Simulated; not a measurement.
# CH4 (singlet): B3LYP, wB97M-V, HSE06 over a scan of the scale of all distances, 6-31G, part 2 of 3

Gaussian basis; 6-31G, all electrons in the functionals. Earlier steps stand in the parts before.

### 14 wB97M-V, 1.472

in.yaml

```yaml
crystal:
  periodic: [false, false, false]
  atoms:
    - {symbol: C, position_ang: [0.000000, 0.000000, 0.000000]}
    - {symbol: H, position_ang: [0.924470, 0.927376, 0.926215]}
    - {symbol: H, position_ang: [-0.929687, -0.922549, 0.925814]}
    - {symbol: H, position_ang: [-0.922347, 0.924659, -0.931036]}
    - {symbol: H, position_ang: [0.927564, -0.929486, -0.920993]}
basis:
  gaussian: {orbitals: 6-31G}
magnetization: {spin_polarized: true, initial_magnetization: 0}
hamiltonian: {xc: {name: wB97M-V}}
output: {forces: true, orbitals: {seedname: orbitals}}
```

The run is started by

```console
dft run in.yaml --threads 1 --pin off --events-out ev --progress --plain --max-ram 2393MiB
```

The log of the run:

```text
Functional definition: wB97M-V
  name "wB97M-V"
  cite "Mardirossian & Head-Gordon, J. Chem. Phys. 144, 214110 (2016) doi:10.1063/1.4952647"
  cite "Becke, J. Chem. Phys. 107, 8554 (1997) doi:10.1063/1.475007"
  cite "Vydrov & Van Voorhis, J. Chem. Phys. 133, 244103 (2010) doi:10.1063/1.3521275"
  # Of w^i u^j: cxij and so on, Table III.
  parameter omega = 0.3/bohr
  parameter cx = 0.15
  parameter cx01 = 1.007
  parameter cx10 = 0.259
  parameter css00 = 0.443
  parameter css04 = -1.437
  parameter css10 = -4.535
  parameter css20 = -3.390
  parameter css43 = 4.278
  parameter cos00 = 1.000
  parameter cos10 = 1.358
  parameter cos20 = 2.924
  parameter cos21 = -8.812
  parameter cos60 = -1.390
  parameter cos61 = 9.142
  parameter b = 6.0
  parameter c = 0.01
  gx(w, u) = 1 - cx + cx01*u + cx10*w
  gss(w, u) = css00 + css04*u^4 + css10*w + css20*w^2 + css43*w^4*u^3
  gos(w, u) = cos00 + cos10*w + (cos20 + cos21*u)*w^2 + (cos60 + cos61*u)*w^6
  exchange = spin_sum(e_x_unif_sr(omega)*gx(b97_w, b97_u_x)) + cx*exact_x_sr(omega) + exact_x_lr(omega)
  correlation = spin_sum(e_c_pw_mod_same_spin*gss(b97_w, b97_u_same))
      + integral(e_c_pw_mod_opposite_spin*gos(b97_w_opposite, b97_u_opposite)) + vv10(b, c)
255 factors; integrals over basis functions are off by at most 2.8e-4 eV
91 factors; integrals over basis functions are off by at most 6.7e-6 eV
mean field evaluation 1: about -1092.9519 eV, gradient 4.1e0 eV
mean field evaluation 2: about -1092.9665 eV, gradient 4.3e0 eV
mean field evaluation 4: about -1093.0788 eV, gradient 6.1e-2 eV
mean field evaluation 8: about -1093.0723 eV, gradient 3.2e-4 eV
mean field -1093.07229704 eV, -40.1696660053 hartree, gradient 2.0e-5 eV, S^2 0.000000; 0 other end points of the search recorded, 0 dependent functions left out
the calculation of the forces begins
reference -1093.07231993 eV, -40.1696668464 hartree; 5, 5 occupied and 12, 12 virtual orbitals, 255 factors
Total energy: -1093.07231993 eV, -40.1696668464 hartree
Atom 0 at     0.000000     0.000000     0.000000 Å, force    -0.000000     0.000000     0.000003 eV/Å
Atom 1 at     0.924470     0.927376     0.926215 Å, force    -2.879449    -2.888500    -2.884885 eV/Å
Atom 2 at    -0.929687    -0.922549     0.925814 Å, force     2.895698     2.873466    -2.883635 eV/Å
Atom 3 at    -0.922347     0.924659    -0.931036 Å, force     2.872836    -2.880037     2.899900 eV/Å
Atom 4 at     0.927564    -0.929486    -0.920993 Å, force    -2.889085     2.895072     2.868618 eV/Å
Dipole moment:    -0.000000     0.000000     0.000000 e Å
```

It took 1.6 s on 1 thread of Arm Neoverse V2, shared host.

From the report: ⟨S²⟩ of the determinant 0.000 (pure singlet: 0.00).

From 1.000: +8.029 eV.

### 15 wB97M-V, 1.784

in.yaml

```yaml
crystal:
  periodic: [false, false, false]
  atoms:
    - {symbol: C, position_ang: [0.000000, 0.000000, 0.000000]}
    - {symbol: H, position_ang: [1.120418, 1.123939, 1.122533]}
    - {symbol: H, position_ang: [-1.126740, -1.118089, 1.122046]}
    - {symbol: H, position_ang: [-1.117844, 1.120647, -1.128375]}
    - {symbol: H, position_ang: [1.124167, -1.126497, -1.116203]}
basis:
  gaussian: {orbitals: 6-31G}
magnetization: {spin_polarized: true, initial_magnetization: 0}
hamiltonian: {xc: {name: wB97M-V}}
output: {forces: true, orbitals: {seedname: orbitals}}
```

Same command.

The log of the run:

```text
Functional definition: wB97M-V
  name "wB97M-V"
  cite "Mardirossian & Head-Gordon, J. Chem. Phys. 144, 214110 (2016) doi:10.1063/1.4952647"
  cite "Becke, J. Chem. Phys. 107, 8554 (1997) doi:10.1063/1.475007"
  cite "Vydrov & Van Voorhis, J. Chem. Phys. 133, 244103 (2010) doi:10.1063/1.3521275"
  # Of w^i u^j: cxij and so on, Table III.
  parameter omega = 0.3/bohr
  parameter cx = 0.15
  parameter cx01 = 1.007
  parameter cx10 = 0.259
  parameter css00 = 0.443
  parameter css04 = -1.437
  parameter css10 = -4.535
  parameter css20 = -3.390
  parameter css43 = 4.278
  parameter cos00 = 1.000
  parameter cos10 = 1.358
  parameter cos20 = 2.924
  parameter cos21 = -8.812
  parameter cos60 = -1.390
  parameter cos61 = 9.142
  parameter b = 6.0
  parameter c = 0.01
  gx(w, u) = 1 - cx + cx01*u + cx10*w
  gss(w, u) = css00 + css04*u^4 + css10*w + css20*w^2 + css43*w^4*u^3
  gos(w, u) = cos00 + cos10*w + (cos20 + cos21*u)*w^2 + (cos60 + cos61*u)*w^6
  exchange = spin_sum(e_x_unif_sr(omega)*gx(b97_w, b97_u_x)) + cx*exact_x_sr(omega) + exact_x_lr(omega)
  correlation = spin_sum(e_c_pw_mod_same_spin*gss(b97_w, b97_u_same))
      + integral(e_c_pw_mod_opposite_spin*gos(b97_w_opposite, b97_u_opposite)) + vv10(b, c)
255 factors; integrals over basis functions are off by at most 1.3e-4 eV
91 factors; integrals over basis functions are off by at most 9.3e-6 eV
mean field evaluation 1: about -1086.8518 eV, gradient 2.4e0 eV
mean field evaluation 2: about -1086.8820 eV, gradient 2.3e0 eV
mean field evaluation 4: about -1086.9187 eV, gradient 1.5e-1 eV
mean field evaluation 8: about -1086.9182 eV, gradient 5.9e-4 eV
mean field evaluation 16: about -1086.4356 eV, gradient 3.1e0 eV
mean field evaluation 32: about -1086.4457 eV, gradient 3.1e0 eV
mean field -1086.91824134 eV, -39.9435086294 hartree, gradient 8.3e-6 eV, S^2 0.000000; 3 other end points of the search recorded, 0 dependent functions left out
the calculation of the forces begins
reference -1086.91826776 eV, -39.9435096004 hartree; 5, 5 occupied and 12, 12 virtual orbitals, 255 factors
Total energy: -1086.91826776 eV, -39.9435096004 hartree
Atom 0 at     0.000000     0.000000     0.000000 Å, force    -0.000000     0.000000     0.000005 eV/Å
Atom 1 at     1.120418     1.123939     1.122533 Å, force    -2.281844    -2.289015    -2.286152 eV/Å
Atom 2 at    -1.126740    -1.118089     1.122046 Å, force     2.294720     2.277101    -2.285161 eV/Å
Atom 3 at    -1.117844     1.120647    -1.128375 Å, force     2.276603    -2.282311     2.298049 eV/Å
Atom 4 at     1.124167    -1.126497    -1.116203 Å, force    -2.289480     2.294225     2.273260 eV/Å
Dipole moment:    -0.000000     0.000000     0.000000 e Å
```

Wall time 3.3 s (1 thread of Arm Neoverse V2, shared host).

From the report: ⟨S²⟩ of the determinant 0.000 (pure singlet: 0.00).

From 1.000: +14.183 eV.

### 16 wB97M-V, 1.989

in.yaml

```yaml
crystal:
  periodic: [false, false, false]
  atoms:
    - {symbol: C, position_ang: [0.000000, 0.000000, 0.000000]}
    - {symbol: H, position_ang: [1.249166, 1.253091, 1.251523]}
    - {symbol: H, position_ang: [-1.256215, -1.246569, 1.250981]}
    - {symbol: H, position_ang: [-1.246296, 1.249421, -1.258037]}
    - {symbol: H, position_ang: [1.253345, -1.255943, -1.244467]}
basis:
  gaussian: {orbitals: 6-31G}
magnetization: {spin_polarized: true, initial_magnetization: 0}
hamiltonian: {xc: {name: wB97M-V}}
output: {forces: true, orbitals: {seedname: orbitals}}
```

Same command.

The log of the run:

```text
Functional definition: wB97M-V
  name "wB97M-V"
  cite "Mardirossian & Head-Gordon, J. Chem. Phys. 144, 214110 (2016) doi:10.1063/1.4952647"
  cite "Becke, J. Chem. Phys. 107, 8554 (1997) doi:10.1063/1.475007"
  cite "Vydrov & Van Voorhis, J. Chem. Phys. 133, 244103 (2010) doi:10.1063/1.3521275"
  # Of w^i u^j: cxij and so on, Table III.
  parameter omega = 0.3/bohr
  parameter cx = 0.15
  parameter cx01 = 1.007
  parameter cx10 = 0.259
  parameter css00 = 0.443
  parameter css04 = -1.437
  parameter css10 = -4.535
  parameter css20 = -3.390
  parameter css43 = 4.278
  parameter cos00 = 1.000
  parameter cos10 = 1.358
  parameter cos20 = 2.924
  parameter cos21 = -8.812
  parameter cos60 = -1.390
  parameter cos61 = 9.142
  parameter b = 6.0
  parameter c = 0.01
  gx(w, u) = 1 - cx + cx01*u + cx10*w
  gss(w, u) = css00 + css04*u^4 + css10*w + css20*w^2 + css43*w^4*u^3
  gos(w, u) = cos00 + cos10*w + (cos20 + cos21*u)*w^2 + (cos60 + cos61*u)*w^6
  exchange = spin_sum(e_x_unif_sr(omega)*gx(b97_w, b97_u_x)) + cx*exact_x_sr(omega) + exact_x_lr(omega)
  correlation = spin_sum(e_c_pw_mod_same_spin*gss(b97_w, b97_u_same))
      + integral(e_c_pw_mod_opposite_spin*gos(b97_w_opposite, b97_u_opposite)) + vv10(b, c)
255 factors; integrals over basis functions are off by at most 1.2e-4 eV
91 factors; integrals over basis functions are off by at most 1.5e-5 eV
mean field evaluation 1: about -1083.4630 eV, gradient 5.5e0 eV
mean field evaluation 2: about -1082.9186 eV, gradient 1.1e1 eV
mean field evaluation 4: about -1083.7269 eV, gradient 9.7e-2 eV
mean field evaluation 8: about -1083.7213 eV, gradient 1.0e-3 eV
mean field evaluation 16: about -1083.7644 eV, gradient 4.9e-1 eV
mean field evaluation 32: about -1084.4394 eV, gradient 1.3e0 eV
mean field evaluation 64: about -1084.5987 eV, gradient 1.5e-2 eV
mean field evaluation 96: about -1083.7202 eV, gradient 3.0e-1 eV
mean field -1084.59870638 eV, -39.8582672922 hartree, gradient 9.6e-6 eV, S^2 1.816289; 8 other end points of the search recorded, 0 dependent functions left out
the calculation of the forces begins
reference -1084.59873392 eV, -39.8582683042 hartree; 5, 5 occupied and 12, 12 virtual orbitals, 255 factors
WARN: the results are in doubt because the forces break the atoms' symmetry
Total energy: -1084.59873392 eV, -39.8582683042 hartree
Atom 0 at     0.000000     0.000000     0.000000 Å, force     0.273365    -0.274051     0.275941 eV/Å
Atom 1 at     1.249166     1.253091     1.251523 Å, force    -0.933545    -0.951836    -0.935248 eV/Å
Atom 2 at    -1.256215    -1.246569     1.250981 Å, force     0.954170     0.931569    -0.934840 eV/Å
Atom 3 at    -1.246296     1.249421    -1.258037 Å, force     0.642702    -0.644314     0.648757 eV/Å
Atom 4 at     1.253345    -1.255943    -1.244467 Å, force    -0.936693     0.938632     0.945390 eV/Å
Dipole moment:    -0.105313     0.105577    -0.106306 e Å
In doubt: the forces break the atoms' symmetry
```

Wall time 8.5 s (1 thread of Arm Neoverse V2, shared host).

From the report: ⟨S²⟩ of the determinant 1.816 (pure singlet: 0.00). The determinant of wB97M-V (⟨S²⟩ 1.82) is far from a pure spin state, so its energy mixes those of several spin states; that is harmless only where they are near-degenerate. Mind the lines of doubt at the end of the log.

From 1.000: +16.502 eV.

### 17 wB97M-V, 2.385

in.yaml

```yaml
crystal:
  periodic: [false, false, false]
  atoms:
    - {symbol: C, position_ang: [0.000000, 0.000000, 0.000000]}
    - {symbol: H, position_ang: [1.497868, 1.502576, 1.500695]}
    - {symbol: H, position_ang: [-1.506321, -1.494755, 1.500045]}
    - {symbol: H, position_ang: [-1.494427, 1.498174, -1.508506]}
    - {symbol: H, position_ang: [1.502880, -1.505995, -1.492234]}
basis:
  gaussian: {orbitals: 6-31G}
magnetization: {spin_polarized: true, initial_magnetization: 0}
hamiltonian: {xc: {name: wB97M-V}}
output: {forces: true, orbitals: {seedname: orbitals}}
```

Same command.

The log of the run:

```text
Functional definition: wB97M-V
  name "wB97M-V"
  cite "Mardirossian & Head-Gordon, J. Chem. Phys. 144, 214110 (2016) doi:10.1063/1.4952647"
  cite "Becke, J. Chem. Phys. 107, 8554 (1997) doi:10.1063/1.475007"
  cite "Vydrov & Van Voorhis, J. Chem. Phys. 133, 244103 (2010) doi:10.1063/1.3521275"
  # Of w^i u^j: cxij and so on, Table III.
  parameter omega = 0.3/bohr
  parameter cx = 0.15
  parameter cx01 = 1.007
  parameter cx10 = 0.259
  parameter css00 = 0.443
  parameter css04 = -1.437
  parameter css10 = -4.535
  parameter css20 = -3.390
  parameter css43 = 4.278
  parameter cos00 = 1.000
  parameter cos10 = 1.358
  parameter cos20 = 2.924
  parameter cos21 = -8.812
  parameter cos60 = -1.390
  parameter cos61 = 9.142
  parameter b = 6.0
  parameter c = 0.01
  gx(w, u) = 1 - cx + cx01*u + cx10*w
  gss(w, u) = css00 + css04*u^4 + css10*w + css20*w^2 + css43*w^4*u^3
  gos(w, u) = cos00 + cos10*w + (cos20 + cos21*u)*w^2 + (cos60 + cos61*u)*w^6
  exchange = spin_sum(e_x_unif_sr(omega)*gx(b97_w, b97_u_x)) + cx*exact_x_sr(omega) + exact_x_lr(omega)
  correlation = spin_sum(e_c_pw_mod_same_spin*gss(b97_w, b97_u_same))
      + integral(e_c_pw_mod_opposite_spin*gos(b97_w_opposite, b97_u_opposite)) + vv10(b, c)
255 factors; integrals over basis functions are off by at most 2.1e-4 eV
91 factors; integrals over basis functions are off by at most 2.0e-5 eV
mean field evaluation 1: about -1076.8076 eV, gradient 1.5e1 eV
mean field evaluation 2: about -1054.6713 eV, gradient 6.5e1 eV
mean field evaluation 4: about -1079.1147 eV, gradient 2.5e0 eV
mean field evaluation 8: about -1079.1486 eV, gradient 4.0e-2 eV
mean field evaluation 16: about -1079.4056 eV, gradient 1.7e0 eV
mean field evaluation 32: about -1082.6986 eV, gradient 7.3e-6 eV
mean field evaluation 64: about -1083.3018 eV, gradient 1.5e-2 eV
mean field evaluation 96: about -1083.3018 eV, gradient 4.5e-5 eV
mean field evaluation 128: about -1083.1212 eV, gradient 7.1e-1 eV
mean field -1083.30176618 eV, -39.8106056187 hartree, gradient 4.0e-6 eV, S^2 2.683343; 14 other end points of the search recorded, 0 dependent functions left out
the calculation of the forces begins
reference -1083.30179621 eV, -39.8106067225 hartree; 5, 5 occupied and 12, 12 virtual orbitals, 255 factors
WARN: the results are in doubt because the forces break the atoms' symmetry
Total energy: -1083.30179621 eV, -39.8106067225 hartree
Atom 0 at     0.000000     0.000000     0.000000 Å, force    -0.153958    -0.154442    -0.154248 eV/Å
Atom 1 at     1.497868     1.502576     1.500695 Å, force    -0.101852    -0.102172    -0.102044 eV/Å
Atom 2 at    -1.506321    -1.494755     1.500045 Å, force     0.231397     0.229759    -0.204823 eV/Å
Atom 3 at    -1.494427     1.498174    -1.508506 Å, force     0.229671    -0.204535     0.231738 eV/Å
Atom 4 at     1.502880    -1.505995    -1.492234 Å, force    -0.205258     0.231390     0.229377 eV/Å
Dipole moment:     0.060610     0.060800     0.060724 e Å
In doubt: the forces break the atoms' symmetry
```

It took 13 s on 1 thread of Arm Neoverse V2, shared host.

From the report: ⟨S²⟩ of the determinant 2.683 (pure singlet: 0.00). The determinant of wB97M-V (⟨S²⟩ 2.68) is far from a pure spin state, so its energy mixes those of several spin states; that is harmless only where they are near-degenerate. Mind the lines of doubt at the end of the log.

From 1.000: +17.799 eV.

### 18 HSE06, 0.893

in.yaml

```yaml
crystal:
  periodic: [false, false, false]
  atoms:
    - {symbol: C, position_ang: [0.000000, 0.000000, 0.000000]}
    - {symbol: H, position_ang: [0.560837, 0.562600, 0.561896]}
    - {symbol: H, position_ang: [-0.564002, -0.559671, 0.561652]}
    - {symbol: H, position_ang: [-0.559549, 0.560952, -0.564820]}
    - {symbol: H, position_ang: [0.562713, -0.563880, -0.558727]}
basis:
  gaussian: {orbitals: 6-31G}
hamiltonian: {xc: {name: HSE06}}
```

Same command.

The log of the run, cut to the lines that bear on the results:

```text
Functional definition: HSE06
  name "HSE06"
  cite "Heyd, Scuseria & Ernzerhof, J. Chem. Phys. 118, 8207 (2003) doi:10.1063/1.1564060"
  cite "Krukau, Vydrov, Izmaylov & Scuseria, J. Chem. Phys. 125, 224106 (2006) doi:10.1063/1.2404663"
  cite "Heyd & Scuseria, J. Chem. Phys. 120, 7274 (2004) doi:10.1063/1.1668634"
  cite "Ernzerhof & Perdew, J. Chem. Phys. 109, 3313 (1998) doi:10.1063/1.476928"
[...]
255 factors; integrals over basis functions are off by at most 1.9e-4 eV
50 factors; integrals over basis functions are off by at most 4.4e-7 eV
[...]
mean field -1099.35977558 eV, -40.4007265799 hartree, gradient 2.2e-5 eV, S^2 0.000000; 0 other end points of the search recorded, 0 dependent functions left out
reference -1099.35978801 eV, -40.4007270365 hartree; 5, 5 occupied and 12, 12 virtual orbitals, 255 factors
Total energy: -1099.35978801 eV, -40.4007270365 hartree
```

It took 0.27 s on 1 thread of Arm Neoverse V2, shared host.

### 19 HSE06, 1.000

in.yaml

```yaml
crystal:
  periodic: [false, false, false]
  atoms:
    - {symbol: C, position_ang: [0.000000, 0.000000, 0.000000]}
    - {symbol: H, position_ang: [0.628037, 0.630011, 0.629222]}
    - {symbol: H, position_ang: [-0.631581, -0.626732, 0.628949]}
    - {symbol: H, position_ang: [-0.626594, 0.628165, -0.632497]}
    - {symbol: H, position_ang: [0.630138, -0.631444, -0.625675]}
basis:
  gaussian: {orbitals: 6-31G}
hamiltonian: {xc: {name: HSE06}}
```

The command is unchanged.

The log of the run, cut to the lines that bear on the results:

```text
Functional definition: HSE06
  name "HSE06"
  cite "Heyd, Scuseria & Ernzerhof, J. Chem. Phys. 118, 8207 (2003) doi:10.1063/1.1564060"
  cite "Krukau, Vydrov, Izmaylov & Scuseria, J. Chem. Phys. 125, 224106 (2006) doi:10.1063/1.2404663"
  cite "Heyd & Scuseria, J. Chem. Phys. 120, 7274 (2004) doi:10.1063/1.1668634"
  cite "Ernzerhof & Perdew, J. Chem. Phys. 109, 3313 (1998) doi:10.1063/1.476928"
[...]
255 factors; integrals over basis functions are off by at most 2.2e-4 eV
50 factors; integrals over basis functions are off by at most 4.5e-7 eV
[...]
mean field -1100.60115876 eV, -40.4463465702 hartree, gradient 3.0e-5 eV, S^2 0.000000; 0 other end points of the search recorded, 0 dependent functions left out
reference -1100.60117166 eV, -40.4463470444 hartree; 5, 5 occupied and 12, 12 virtual orbitals, 255 factors
Total energy: -1100.60117166 eV, -40.4463470444 hartree
```

It took 0.27 s on 1 thread of Arm Neoverse V2, shared host.

### 20 HSE06, 1.138

in.yaml

```yaml
crystal:
  periodic: [false, false, false]
  atoms:
    - {symbol: C, position_ang: [0.000000, 0.000000, 0.000000]}
    - {symbol: H, position_ang: [0.714706, 0.716952, 0.716055]}
    - {symbol: H, position_ang: [-0.718739, -0.713221, 0.715745]}
    - {symbol: H, position_ang: [-0.713064, 0.714852, -0.719782]}
    - {symbol: H, position_ang: [0.717097, -0.718584, -0.712018]}
basis:
  gaussian: {orbitals: 6-31G}
hamiltonian: {xc: {name: HSE06}}
```

The command is unchanged.

The log of the run, cut to the lines that bear on the results:

```text
Functional definition: HSE06
  name "HSE06"
  cite "Heyd, Scuseria & Ernzerhof, J. Chem. Phys. 118, 8207 (2003) doi:10.1063/1.1564060"
  cite "Krukau, Vydrov, Izmaylov & Scuseria, J. Chem. Phys. 125, 224106 (2006) doi:10.1063/1.2404663"
  cite "Heyd & Scuseria, J. Chem. Phys. 120, 7274 (2004) doi:10.1063/1.1668634"
  cite "Ernzerhof & Perdew, J. Chem. Phys. 109, 3313 (1998) doi:10.1063/1.476928"
[...]
255 factors; integrals over basis functions are off by at most 2.5e-4 eV
52 factors; integrals over basis functions are off by at most 5.7e-7 eV
[...]
mean field -1099.43112388 eV, -40.4033485816 hartree, gradient 1.5e-5 eV, S^2 0.000000; 0 other end points of the search recorded, 0 dependent functions left out
reference -1099.43113804 eV, -40.4033491020 hartree; 5, 5 occupied and 12, 12 virtual orbitals, 255 factors
Total energy: -1099.43113804 eV, -40.4033491020 hartree
```

It took 0.31 s on 1 thread of Arm Neoverse V2, shared host.

From 1.000: +1.170 eV.

### 21 HSE06, 1.311

in.yaml

```yaml
crystal:
  periodic: [false, false, false]
  atoms:
    - {symbol: C, position_ang: [0.000000, 0.000000, 0.000000]}
    - {symbol: H, position_ang: [0.823356, 0.825944, 0.824910]}
    - {symbol: H, position_ang: [-0.828003, -0.821645, 0.824553]}
    - {symbol: H, position_ang: [-0.821465, 0.823525, -0.829204]}
    - {symbol: H, position_ang: [0.826111, -0.827823, -0.820259]}
basis:
  gaussian: {orbitals: 6-31G}
hamiltonian: {xc: {name: HSE06}}
```

Same command.

The log of the run, cut to the lines that bear on the results:

```text
Functional definition: HSE06
  name "HSE06"
  cite "Heyd, Scuseria & Ernzerhof, J. Chem. Phys. 118, 8207 (2003) doi:10.1063/1.1564060"
  cite "Krukau, Vydrov, Izmaylov & Scuseria, J. Chem. Phys. 125, 224106 (2006) doi:10.1063/1.2404663"
  cite "Heyd & Scuseria, J. Chem. Phys. 120, 7274 (2004) doi:10.1063/1.1668634"
  cite "Ernzerhof & Perdew, J. Chem. Phys. 109, 3313 (1998) doi:10.1063/1.476928"
[...]
255 factors; integrals over basis functions are off by at most 2.8e-4 eV
54 factors; integrals over basis functions are off by at most 7.4e-7 eV
[...]
mean field -1096.12899017 eV, -40.2819974059 hartree, gradient 4.3e-5 eV, S^2 0.000000; 0 other end points of the search recorded, 0 dependent functions left out
reference -1096.12900723 eV, -40.2819980328 hartree; 5, 5 occupied and 12, 12 virtual orbitals, 255 factors
Total energy: -1096.12900723 eV, -40.2819980328 hartree
```

Run time: 0.27 s. Hardware: 1 thread of Arm Neoverse V2, shared host.

From 1.000: +4.472 eV.

### 22 HSE06, 1.472

in.yaml

```yaml
crystal:
  periodic: [false, false, false]
  atoms:
    - {symbol: C, position_ang: [0.000000, 0.000000, 0.000000]}
    - {symbol: H, position_ang: [0.924470, 0.927376, 0.926215]}
    - {symbol: H, position_ang: [-0.929687, -0.922549, 0.925814]}
    - {symbol: H, position_ang: [-0.922347, 0.924659, -0.931036]}
    - {symbol: H, position_ang: [0.927564, -0.929486, -0.920993]}
basis:
  gaussian: {orbitals: 6-31G}
magnetization: {spin_polarized: true, initial_magnetization: 0}
hamiltonian: {xc: {name: HSE06}}
```

Same command.

The log of the run, cut to the lines that bear on the results:

```text
Functional definition: HSE06
  name "HSE06"
  cite "Heyd, Scuseria & Ernzerhof, J. Chem. Phys. 118, 8207 (2003) doi:10.1063/1.1564060"
  cite "Krukau, Vydrov, Izmaylov & Scuseria, J. Chem. Phys. 125, 224106 (2006) doi:10.1063/1.2404663"
  cite "Heyd & Scuseria, J. Chem. Phys. 120, 7274 (2004) doi:10.1063/1.1668634"
  cite "Ernzerhof & Perdew, J. Chem. Phys. 109, 3313 (1998) doi:10.1063/1.476928"
[...]
255 factors; integrals over basis functions are off by at most 2.8e-4 eV
54 factors; integrals over basis functions are off by at most 8.6e-7 eV
[...]
mean field -1092.63046007 eV, -40.1534287962 hartree, gradient 4.1e-6 eV, S^2 0.000000; 0 other end points of the search recorded, 0 dependent functions left out
reference -1092.63048062 eV, -40.1534295511 hartree; 5, 5 occupied and 12, 12 virtual orbitals, 255 factors
Total energy: -1092.63048062 eV, -40.1534295511 hartree
```

Wall time 0.45 s (1 thread of Arm Neoverse V2, shared host).

From the report: ⟨S²⟩ of the determinant 0.000 (pure singlet: 0.00).

From 1.000: +7.971 eV.

(Part 2 of 3 ends here.)
